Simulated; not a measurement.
**AlBHO+ (singlet): one geometry, many settings**

Aim: run AlBHO+ (singlet) at one geometry under a spread of methods and options, and see what each costs and gives.

Computed with an electronic-structure code, Gaussian basis. Level: the settings change from run to run.

17 further runs of the same task are left out: 6 that didn't finish, 11 set aside as unsound or not needed.

### 1 What is computed

The geometry is a PBE0/def2-TZVP stationary point (not a proven minimum) of the parent state, kept for this charge and spin.

4 atoms, charge 1, spin multiplicity 1.

Atoms are counted from 1 here; the program's logs count them from 0.

Bond lengths: B1–Al2 2.029 Å, B1–H4 1.182 Å, Al2–O3 1.599 Å. Angles: Al2–B1–H4 180.0°, B1–Al2–O3 180.0°.

### 2 CASCI(6,7)/STO-3G

The input, in.yaml:

```yaml
crystal:
  periodic: [false, false, false]
  atoms:
    - {symbol: B, position_ang: [0.000000, 0.000000, 1.119000]}
    - {symbol: Al, position_ang: [0.000000, 0.000000, -0.910400]}
    - {symbol: O, position_ang: [0.000000, 0.000000, -2.509300]}
    - {symbol: H, position_ang: [0.000000, 0.000000, 2.300700]}
basis:
  gaussian: {orbitals: STO-3G}
total_charge: 1
correlation: {active_space: {window: {electrons: 6, orbitals: 7}, fixed_orbitals: true}}
```

Command:

```bash
> dft run in.yaml --threads 1 --pin off --events-out ev --progress --plain --max-ram 2393MiB
```

The program printed:

```text
Functional definition: HF
  name "HF"
  cite "Fock, Z. Phys. 61, 126 (1930) doi:10.1007/BF01340294"
  parent pbe
  exchange = exact_x
  correlation = 0
241 factors; integrals over basis functions are off by at most 1.3e-4 eV
mean field evaluation 1: about -9165.3791 eV, gradient 5.1e1 eV
mean field evaluation 2: about -9165.3809 eV, gradient 5.1e1 eV
mean field evaluation 4: about -9180.5638 eV, gradient 1.7e1 eV
mean field evaluation 8: about -9181.7568 eV, gradient 7.0e-1 eV
mean field evaluation 16: about -9169.8866 eV, gradient 1.1e1 eV
mean field evaluation 32: about -9181.4795 eV, gradient 5.2e0 eV
mean field -9181.75474503 eV, -337.4232632631 hartree, gradient 1.3e-6 eV, S^2 0.000000; 2 other end points of the search recorded, 0 dependent functions left out
reference -9181.75474503 eV, -337.4232632631 hartree; 13, 13 occupied and 7, 7 virtual orbitals, 241 factors
state -9184.14648797 eV, -337.5111581950 hartree
WARN: the results are in doubt because the space or a class takes a part of the degenerate orbitals at 4.4497 eV
Total energy: -9184.14648797 eV, -337.5111581950 hartree
In doubt: the space or a class takes a part of the degenerate orbitals at 4.4497 eV
```

It took 0.09 s on 1 thread of AMD EPYC 9R45, shared host.

From the report: 321 determinants; active occupations 1.95, 1.91, 1.84, 0.15, 0.09, 0.05, 0.00. The program marks this result as in doubt; its last lines say why.

### 3 HF/def2-SVP

in.yaml, as its differences from that of step 2:

```diff
@@ -8,4 +8,6 @@
 basis:
-  gaussian: {orbitals: STO-3G}
+  gaussian: {orbitals: def2-SVP}
 total_charge: 1
-correlation: {active_space: {window: {electrons: 6, orbitals: 7}, fixed_orbitals: true}}
+magnetization: {spin_polarized: true, initial_magnetization: 0}
+hamiltonian: {xc: hf}
+output: {orbitals: {seedname: orbitals}}
```

The command is unchanged.

The program printed (excerpt; [...] marks lines left out):

```text
Functional definition: HF
  name "HF"
  cite "Fock, Z. Phys. 61, 126 (1930) doi:10.1007/BF01340294"
  parent pbe
[...]
481 factors; integrals over basis functions are off by at most 9.6e-4 eV
[...]
mean field -9292.66589823 eV, -341.4991729646 hartree, gradient 1.2e-6 eV, S^2 0.993147; 10 other end points of the search recorded, 0 dependent functions left out
reference -9292.66589823 eV, -341.4991729646 hartree; 13, 13 occupied and 38, 38 virtual orbitals, 481 factors
Total energy: -9292.66589823 eV, -341.4991729646 hartree
```

Wall time 1.1 s (1 thread of AMD EPYC 9R45, shared host).

From the report: ⟨S²⟩ of the determinant 0.993 (pure singlet: 0.00). The determinant is far from a pure spin state, so its energy mixes those of several spin states (harmless only where they are near-degenerate, as at dissociation).

### 4 BCCD(T) on UHF/cc-pVDZ

in.yaml, as its differences from that of step 3:

```diff
@@ -8,6 +8,6 @@
 basis:
-  gaussian: {orbitals: def2-SVP}
+  gaussian: {orbitals: cc-pVDZ}
 total_charge: 1
 magnetization: {spin_polarized: true, initial_magnetization: 0}
-hamiltonian: {xc: hf}
-output: {orbitals: {seedname: orbitals}}
+correlation: {method: bccd_t, electrons: outside_noble_gas, diis_vectors: 1}
+scf: {lower_state_search: off}
```

Same command.

The program printed (excerpt; [...] marks lines left out):

```text
Functional definition: HF
  name "HF"
  cite "Fock, Z. Phys. 61, 126 (1930) doi:10.1007/BF01340294"
  parent pbe
[...]
486 factors; integrals over basis functions are off by at most 8.6e-4 eV
[...]
mean field -9295.65299266 eV, -341.6089466604 hartree, gradient 2.0e-6 eV, S^2 0.000000; 0 other end points of the search recorded, 0 dependent functions left out
7 core orbitals not correlated: weight in the atoms' cores, before any rotation towards them, 1.000 or more for the frozen orbitals, at most 0.000 for the correlated occupied ones
reference -9295.65299266 eV, -341.6089466604 hartree; 6, 6 occupied and 38, 38 virtual orbitals, 486 factors
second order -8.74323547 eV of doubles, -0.00000000 eV of singles
cycle   1  -7.54421084 eV  change     1.2e0 eV  update   2.7e-1
[...]
cycle  38  -8.80917445 eV  change   -1.4e-5 eV  update   1.0e-5
perturbative correction -0.73965421 eV, -0.0271817910 hartree
Total energy: -9305.20182133 eV, -341.9598596414 hartree
Checks for a lower state left out: stability, starts, cluster_reference, orbital_swaps, neighbouring_geometries, increment
```

Wall time 1.6 s (1 thread of AMD EPYC 9R45, shared host).

From the report: ⟨S²⟩ of the determinant 0.000 (pure singlet: 0.00); correlation -9.5488 eV; largest double amplitude 0.05.

### 5 HF/STO-3G

in.yaml, as its differences from that of step 4:

```diff
@@ -8,6 +8,6 @@
 basis:
-  gaussian: {orbitals: cc-pVDZ}
+  gaussian: {orbitals: STO-3G}
 total_charge: 1
 magnetization: {spin_polarized: true, initial_magnetization: 0}
-correlation: {method: bccd_t, electrons: outside_noble_gas, diis_vectors: 1}
-scf: {lower_state_search: off}
+hamiltonian: {xc: hf}
+output: {orbitals: {seedname: orbitals}}
```

Same command.

The program printed (excerpt; [...] marks lines left out):

```text
Functional definition: HF
  name "HF"
  cite "Fock, Z. Phys. 61, 126 (1930) doi:10.1007/BF01340294"
  parent pbe
[...]
241 factors; integrals over basis functions are off by at most 1.3e-4 eV
[...]
mean field -9184.40565658 eV, -337.5206824656 hartree, gradient 1.3e-5 eV, S^2 1.018272; 12 other end points of the search recorded, 0 dependent functions left out
reference -9184.40565658 eV, -337.5206824656 hartree; 13, 13 occupied and 7, 7 virtual orbitals, 241 factors
Total energy: -9184.40565658 eV, -337.5206824656 hartree
```

Wall time 0.27 s (1 thread of AMD EPYC 9R45, shared host).

From the report: ⟨S²⟩ of the determinant 1.018 (pure singlet: 0.00). The determinant is far from a pure spin state, so its energy mixes those of several spin states (harmless only where they are near-degenerate, as at dissociation).

### 6 HF/cc-pVDZ

in.yaml, as its differences from that of step 5:

```diff
@@ -8,3 +8,3 @@
 basis:
-  gaussian: {orbitals: STO-3G}
+  gaussian: {orbitals: cc-pVDZ}
 total_charge: 1
@@ -12,2 +12,3 @@
 hamiltonian: {xc: hf}
-output: {orbitals: {seedname: orbitals}}
+scf: {lower_state_search: full}
+output: {forces: true, orbitals: {seedname: orbitals}}
```

The command is unchanged.

The program printed (excerpt; [...] marks lines left out):

```text
Functional definition: HF
  name "HF"
  cite "Fock, Z. Phys. 61, 126 (1930) doi:10.1007/BF01340294"
  parent pbe
[...]
486 factors; integrals over basis functions are off by at most 8.6e-4 eV
[...]
mean field -9297.05174269 eV, -341.6603497758 hartree, gradient 1.1e-5 eV, S^2 0.991845; 19 other end points of the search recorded, 0 dependent functions left out
[...]
reference -9297.05174269 eV, -341.6603497758 hartree; 13, 13 occupied and 38, 38 virtual orbitals, 486 factors
Total energy: -9297.05174269 eV, -341.6603497758 hartree
Atom 0 at     0.000000     0.000000     1.119000 Å, force    -0.000000     0.000000    -0.307432 eV/Å
Atom 1 at     0.000000     0.000000    -0.910400 Å, force     0.000000     0.000000     5.573144 eV/Å
Atom 2 at     0.000000     0.000000    -2.509300 Å, force    -0.000000    -0.000000    -5.147353 eV/Å
Atom 3 at     0.000000     0.000000     2.300700 Å, force    -0.000000     0.000000    -0.118359 eV/Å
Dipole moment:     0.000000    -0.000000     0.840644 e Å
```

Wall time 1.7 s (1 thread of AMD EPYC 9R45, shared host).

From the report: ⟨S²⟩ of the determinant 0.992 (pure singlet: 0.00). The determinant is far from a pure spin state, so its energy mixes those of several spin states (harmless only where they are near-degenerate, as at dissociation).

### 7 CCSD(T) on RHF/def2-SVPD

The input, in.yaml:

```yaml
crystal:
  periodic: [false, false, false]
  atoms:
    - {symbol: B, position_ang: [0.000000, 0.000000, 1.119000]}
    - {symbol: Al, position_ang: [0.000000, 0.000000, -0.910400]}
    - {symbol: O, position_ang: [0.000000, 0.000000, -2.509300]}
    - {symbol: H, position_ang: [0.000000, 0.000000, 2.300700]}
basis:
  gaussian: {orbitals: def2-SVPD}
total_charge: 1
magnetization: {spin_polarized: false}
correlation: {method: ccsd_t, electrons: outside_noble_gas}
```

Same command.

The program printed (excerpt; [...] marks lines left out):

```text
Functional definition: HF
  name "HF"
  cite "Fock, Z. Phys. 61, 126 (1930) doi:10.1007/BF01340294"
  parent pbe
[...]
713 factors; integrals over basis functions are off by at most 8.5e-4 eV
[...]
mean field -9291.41393565 eV, -341.4531641884 hartree, gradient 1.6e-6 eV, S^2 0.000000; 2 other end points of the search recorded, 0 dependent functions left out; unrestricted orbitals would lower it
[...]
unrestricted determinant -9292.87487139 eV, -341.5068525868 hartree, S^2 0.9970
7 core orbitals not correlated: weight in the atoms' cores, before any rotation towards them, 1.000 or more for the frozen orbitals, at most 0.000 for the correlated occupied ones
reference -9291.41393565 eV, -341.4531641884 hartree; 6, 6 occupied and 62, 62 virtual orbitals, 713 factors
second order -8.98534701 eV of doubles, -0.00000000 eV of singles
cycle   1  -8.31721296 eV  change    6.7e-1 eV  update   2.6e-1
[...]
cycle  17  -9.21301352 eV  change    9.2e-6 eV  update   7.8e-6
perturbative correction -0.62023051 eV, -0.0227930509 hartree
Total energy: -9301.24717968 eV, -341.8145292414 hartree
```

Wall time 4.3 s (1 thread of AMD EPYC 9R45, shared host).

From the report: correlation -9.8332 eV; T1 0.071; largest double amplitude 0.06.

### 8 All runs side by side

 † marks a result that the program doubts.

```
                   level         correlated  functions  energy (eV)    time
     CASCI(6,7)/STO-3G †                            20   -9184.1465  0.09 s
             HF/def2-SVP                            51   -9292.6659   1.1 s
  BCCD(T) on UHF/cc-pVDZ  outside noble gas         51   -9305.2018   1.6 s
               HF/STO-3G                            20   -9184.4057  0.27 s
              HF/cc-pVDZ                            51   -9297.0517   1.7 s
CCSD(T) on RHF/def2-SVPD  outside noble gas         75   -9301.2472   4.3 s
```

### 9 What came out

```
quantity                            value
    runs                                6
quickest      CASCI(6,7)/STO-3G †, 0.09 s
 slowest  CCSD(T) on RHF/def2-SVPD, 4.3 s
```

**Reading.** Total energies in different bases, with other cores or another treatment of relativity can't be set against each other. CCSD(T) on RHF/def2-SVPD took 47 times as long as CASCI(6,7)/STO-3G †; the jobs differ in more than the method.
